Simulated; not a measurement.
# NS (doublet): wave-function methods side by side at distance N1–S2 = 4.027 Å, cc-pVDZ, part 2 of 2

Gaussian basis; cc-pVDZ, core rule «outside noble gas», up to 6 orbitals frozen. The steps go on from the part before.

**9. CASSCF and MRCISD+Q, 3 electrons in 3 orbitals**

File in.yaml:

```yaml
crystal:
  periodic: [false, false, false]
  atoms:
    - {symbol: N, position_ang: [0.000000, 0.000000, 0.000000]}
    - {symbol: S, position_ang: [0.000000, 0.000000, 4.027000]}
basis:
  gaussian: {orbitals: cc-pVDZ}
magnetization: {spin_polarized: false, initial_magnetization: 1}
correlation: {method: fic_mrcisd_q, electrons: outside_noble_gas, active_space: {window: {electrons: 3, orbitals: 3}}}
```

Run with:

```console
$ dft run in.yaml --threads 1 --pin off --events-out ev --progress --plain --max-ram 2393MiB
```

The log of the run, cut to the lines that bear on the results:

```text
Functional definition: HF
  name "HF"
  cite "Fock, Z. Phys. 61, 126 (1930) doi:10.1007/BF01340294"
  parent pbe
[...]
329 factors; integrals over basis functions are off by at most 1.6e-4 eV
[...]
mean field -12290.39027215 eV, -451.6635117760 hartree, gradient 3.6e-6 eV, S^2 0.750000; 24 other end points of the search recorded, 0 dependent functions left out
reference -12290.39027215 eV, -451.6635117760 hartree; 12, 11 occupied and 20, 21 virtual orbitals, 329 factors
state -12292.52923277 eV, -451.7421171287 hartree
contracted CI cycle   1: correlation 0.00000000 eV, 0.0000000000 hartree, residual 1.96e1 eV
contracted CI cycle   2: correlation -5.38779537 eV, -0.1979978278 hartree, residual 2.23e0 eV
contracted CI cycle   3: correlation -5.49560613 eV, -0.2019598002 hartree, residual 6.10e-1 eV
[...]
contracted CI cycle   4: correlation -5.51235979 eV, -0.2025754859 hartree, residual 4.78e-1 eV
contracted CI cycle   5: correlation -5.52403452 eV, -0.2030045244 hartree, residual 3.55e-1 eV
contracted CI cycle   6: correlation -5.52660137 eV, -0.2030988541 hartree, residual 1.36e-1 eV
contracted CI cycle   7: correlation -5.52693446 eV, -0.2031110950 hartree, residual 2.60e-2 eV
contracted CI cycle   8: correlation -5.52694509 eV, -0.2031114858 hartree, residual 7.89e-3 eV
contracted CI cycle   9: correlation -5.52694602 eV, -0.2031115199 hartree, residual 2.37e-3 eV
contracted CI cycle  10: correlation -5.52694614 eV, -0.2031115242 hartree, residual 1.09e-3 eV
state -12292.51734520 eV, -451.7416802687 hartree; corrected -12298.63216070 eV, -451.9663955934 hartree
state -12292.52923277 eV, -451.7421171287 hartree; corrected -12298.64310700 eV, -451.9667978627 hartree
the orbitals are reached from a further start. From the first start the search ends at -12292.51734520 eV, -451.7416802687 hartree
Total energy: -12298.64310700 eV, -451.9667978627 hartree
```

It took 3 s on 1 thread of Intel Xeon Platinum 8488C, shared host.

From the report: 5 determinants; active occupations 1.01, 1.00, 0.99.

**10. CASSCF and NEVPT2, 3 electrons in 3 orbitals**

in.yaml, as its differences from that of step 9:

```diff
@@ -8,2 +8,2 @@
 magnetization: {spin_polarized: false, initial_magnetization: 1}
-correlation: {method: fic_mrcisd_q, electrons: outside_noble_gas, active_space: {window: {electrons: 3, orbitals: 3}}}
+correlation: {method: sc_nevpt2, electrons: outside_noble_gas, active_space: {window: {electrons: 3, orbitals: 3}}}
```

Launched as before.

The log of the run, cut to the lines that bear on the results:

```text
Functional definition: HF
  name "HF"
  cite "Fock, Z. Phys. 61, 126 (1930) doi:10.1007/BF01340294"
  parent pbe
[...]
329 factors; integrals over basis functions are off by at most 1.6e-4 eV
[...]
mean field -12290.39027215 eV, -451.6635117760 hartree, gradient 3.6e-6 eV, S^2 0.750000; 24 other end points of the search recorded, 0 dependent functions left out
reference -12290.39027215 eV, -451.6635117760 hartree; 12, 11 occupied and 20, 21 virtual orbitals, 329 factors
state -12292.52923277 eV, -451.7421171287 hartree
state -12292.52923277 eV, -451.7421171287 hartree; corrected -12297.30533092 eV, -451.9176354984 hartree
state -12292.51734520 eV, -451.7416802687 hartree
state -12292.51734520 eV, -451.7416802687 hartree; corrected -12297.29201032 eV, -451.9171459754 hartree
state -12292.52923277 eV, -451.7421171287 hartree; corrected -12297.30533092 eV, -451.9176354984 hartree
the orbitals are reached from a further start. From the first start the search ends at -12292.51734520 eV, -451.7416802687 hartree
Total energy: -12297.30533092 eV, -451.9176354984 hartree
```

Run time: 2.6 s. Hardware: 1 thread of Intel Xeon Platinum 8488C, shared host.

From the report: 5 determinants; active occupations 1.01, 1.00, 0.99.

**11. CASSCF and MRCISD+Q, 11 electrons in 8 orbitals**

File in.yaml:

```yaml
crystal:
  periodic: [false, false, false]
  atoms:
    - {symbol: N, position_ang: [0.000000, 0.000000, 0.000000]}
    - {symbol: S, position_ang: [0.000000, 0.000000, 4.027000]}
basis:
  gaussian: {orbitals: cc-pVDZ}
magnetization: {spin_polarized: false, initial_magnetization: 1}
correlation: {method: fic_mrcisd_q, electrons: outside_noble_gas, active_space: {window: {electrons: 11, orbitals: 8}, shells: [{species: "N", l: s, shell: 2}, {species: "N", l: p, shell: 2}, {species: S, l: s, shell: 3}, {species: S, l: p, shell: 3}]}}
```

The command is unchanged.

The log of the run, cut to the lines that bear on the results:

```text
Functional definition: HF
  name "HF"
  cite "Fock, Z. Phys. 61, 126 (1930) doi:10.1007/BF01340294"
  parent pbe
[...]
537 factors; integrals over basis functions are off by at most 3.9e-8 eV
[...]
mean field -12290.39031453 eV, -451.6635133333 hartree, gradient 3.6e-6 eV, S^2 0.750000; 24 other end points of the search recorded, 0 dependent functions left out
reference -12290.39031453 eV, -451.6635133333 hartree; 12, 11 occupied and 20, 21 virtual orbitals, 537 factors
state -12296.32149670 eV, -451.8814802578 hartree
contracted CI cycle   1: correlation 0.00000000 eV, 0.0000000000 hartree, residual 1.89e1 eV
contracted CI cycle   2: correlation -4.94610383 eV, -0.1817659631 hartree, residual 2.49e0 eV
contracted CI cycle   3: correlation -5.04689741 eV, -0.1854700589 hartree, residual 3.30e-1 eV
contracted CI cycle   4: correlation -5.04873637 eV, -0.1855376395 hartree, residual 6.33e-2 eV
contracted CI cycle   5: correlation -5.04880339 eV, -0.1855401025 hartree, residual 1.45e-2 eV
contracted CI cycle   6: correlation -5.04880679 eV, -0.1855402274 hartree, residual 3.04e-3 eV
contracted CI cycle   7: correlation -5.04880693 eV, -0.1855402323 hartree, residual 4.82e-4 eV
state -12296.32149670 eV, -451.8814802578 hartree; corrected -12301.76134063 eV, -452.0813908347 hartree
Total energy: -12301.76134063 eV, -452.0813908347 hartree
Checks for a lower state left out: starts, orbital_swaps
```

Wall time 2.9 s (1 thread of Intel Xeon Platinum 8488C, shared host).

From the report: 392 determinants; active occupations 2.00, 2.00, 2.00, 1.05, 1.01, 1.00, 0.99, 0.95.

**12. CASSCF and NEVPT2, 11 electrons in 8 orbitals**

File in.yaml:

```yaml
crystal:
  periodic: [false, false, false]
  atoms:
    - {symbol: N, position_ang: [0.000000, 0.000000, 0.000000]}
    - {symbol: S, position_ang: [0.000000, 0.000000, 4.027000]}
basis:
  gaussian: {orbitals: cc-pVDZ}
magnetization: {spin_polarized: false, initial_magnetization: 1}
correlation: {method: sc_nevpt2, electrons: outside_noble_gas, active_space: {window: {electrons: 11, orbitals: 8}, shells: [{species: "N", l: s, shell: 2}, {species: "N", l: p, shell: 2}, {species: S, l: s, shell: 3}, {species: S, l: p, shell: 3}]}}
```

Launched as before.

The log of the run, cut to the lines that bear on the results:

```text
Functional definition: HF
  name "HF"
  cite "Fock, Z. Phys. 61, 126 (1930) doi:10.1007/BF01340294"
  parent pbe
[...]
537 factors; integrals over basis functions are off by at most 3.9e-8 eV
[...]
mean field -12290.39031453 eV, -451.6635133333 hartree, gradient 3.6e-6 eV, S^2 0.750000; 24 other end points of the search recorded, 0 dependent functions left out
reference -12290.39031453 eV, -451.6635133333 hartree; 12, 11 occupied and 20, 21 virtual orbitals, 537 factors
state -12296.32149670 eV, -451.8814802578 hartree
state -12296.32149670 eV, -451.8814802578 hartree; corrected -12300.52487527 eV, -452.0359515709 hartree
Total energy: -12300.52487527 eV, -452.0359515709 hartree
Checks for a lower state left out: starts, orbital_swaps
```

Wall time 2.2 s (1 thread of Intel Xeon Platinum 8488C, shared host).

From the report: 392 determinants; active occupations 2.00, 2.00, 2.00, 1.05, 1.01, 1.00, 0.99, 0.95.

**13. Natural occupations**

Natural occupations of the CASSCF valence state about the gap (report; correlated orbitals 2 to 8): 2.000, 2.000, 1.049, 1.006, 1.000, 0.994, 0.951. The count of effectively unpaired electrons, Σ n²(2 − n)², is 4.99; a single determinant of this spin has 1.

**14. The ladder**

No level here is safe as a reference; UCCSDT(Q) serves as a yardstick only. Rows without a time come out of other runs: HF, MP2 and CCSD of CCSD(T), CCSDT of CCSDT(Q), CASSCF and MRCISD of the multireference runs.

Differences are taken before rounding.

| method | energy from the lowest RHF (meV) | from UCCSDT(Q) (meV) | time |
| --- | --- | --- | --- |
| UHF | -6109.7 | +5220.5 |  |
| RMP2 | -19310.1 | -7979.9 |  |
| UMP2 | -10319.7 | +1010.5 |  |
| CISD | -6141.8 | +5188.5 | 2.6 s |
| RCCSD | -11250.5 | +79.7 |  |
| UCCSD | -11267.5 | +62.7 |  |
| RCCSD(T) | -11491.7 | -161.4 | 14 s |
| UCCSD(T) | -11315.9 | +14.4 | 4.1 s |
| BCCD(T) | -11312.7 | +17.6 | 13 s |
| UCCSDT | -11326.5 | +3.7 |  |
| UCCSDT(Q) | -11330.2 | 0 | 15 s |
| CASSCF pair | -2139.0 | +9191.3 |  |
| NEVPT2 pair | -6915.1 | +4415.2 | 2.6 s |
| MRCISD pair | -7665.8 | +3664.4 |  |
| MRCISD+Q pair | -8252.8 | +3077.4 | 3 s |
| CASSCF valence | -5931.2 | +5399.0 |  |
| NEVPT2 valence | -10134.6 | +1195.6 | 2.2 s |
| MRCISD valence | -10980.0 | +350.2 |  |
| MRCISD+Q valence | -11371.1 | -40.8 | 2.9 s |

Among the levels timed on like hardware and quicker than the yardstick, those that no quicker one beats, quickest first: NEVPT2 valence (2.2 s, +1195.6 meV); MRCISD+Q valence (2.9 s, -40.8 meV); UCCSD(T) (4.1 s, +14.4 meV).


The program flags RCCSD(T), BCCD(T) as in doubt (see the logs), so those rows may rest on another solution; read them beside their warnings.

**15. Summary of results**

This closing draws on all 2 parts.

```
                      quantity        value
UCCSDT(Q) below the RHF energy  -11.3302 eV
           RMP2 from UCCSDT(Q)  -7979.9 meV
           UMP2 from UCCSDT(Q)  +1010.5 meV
          RCCSD from UCCSDT(Q)    +79.7 meV
       RCCSD(T) from UCCSDT(Q)   -161.4 meV
       UCCSD(T) from UCCSDT(Q)    +14.4 meV
    NEVPT2 pair from UCCSDT(Q)  +4415.2 meV
  MRCISD+Q pair from UCCSDT(Q)  +3077.4 meV
 NEVPT2 valence from UCCSDT(Q)  +1195.6 meV
                 T1 diagnostic        0.420
effectively unpaired electrons         4.99
```

**Reading.** RCCSD(T) lands -161.4 meV from the yardstick (1.4 % of the correlation energy). CCSD(T) misses by -161.4 meV on the restricted determinant and by +14.4 meV on the unrestricted one; the two need not hold the same state or core. The occupations show strong static correlation (5.0 unpaired electrons where one determinant has 1). Coupled cluster took another determinant than the lowest Hartree-Fock one. Warnings: spin contamination; coupled cluster took another determinant than the lowest; large T1 diagnostic.
